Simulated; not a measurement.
With plane-wave PAW PBEsol, BaO in the rock salt structure (Fm-3m) relaxes to a = 5.490 Å. Ba has 6 nearest neighbours from 2.74 Å (octahedral); O has 6 nearest neighbours from 2.74 Å (octahedral). Against the elements it lies at -2.57 eV/atom, with no fitted shifts.

The Kohn–Sham gap is 1.84 eV (direct). The valence maximum lies at X and the conduction minimum at X (3 equivalent valleys). The screened hybrid HSE06 puts the gap at 3.22 eV. Gap from PBEsol with spin–orbit coupling: 1.79 eV. The electron mass is 0.38, 0.38, 1.2 mₑ (principal values). The hole mass is 0.39, 3.5, 3.5 mₑ (principal values).

An equation-of-state fit gives a bulk modulus of 77.7 GPa. The relaxed-ion elastic constants in GPa are C11 = 135, C12 = 49.2, C44 = 34.4. The elastic constants imply a Debye temperature near 299 K. Perturbation theory gives ε∞ = 4.28. Born charges are Ba +2.78, O -2.78 e.

Measured, for comparison: gap (eV) 4.40 [temperature not stated; as given in arXiv:2211.14644] against 1.84 (1.79 with spin–orbit coupling); HSE06 3.22; a (Å) 5.540 [room temperature; 300 K; as given in Juan A. Santana, Jaron T. Krogel, Paul R. C. Kent et al., The Journal of Chemical Physics (2016), arXiv:1608.06321] against 5.490; B₀ (GPa) 74.1 [room temperature; 300 K; as given in Juan A. Santana, Jaron T. Krogel, Paul R. C. Kent et al., The Journal of Chemical Physics (2016), arXiv:1608.06321] against 77.7. The calculation is for a static lattice.

Symmetry was held in the PBEsol relaxation. The references are the lowest solids computed at this level, not always the standard phases (solids in place of the gases). Spin–orbit coupling is left out wherever it is not named.

Potentials: the later of the program's two PAW sets.
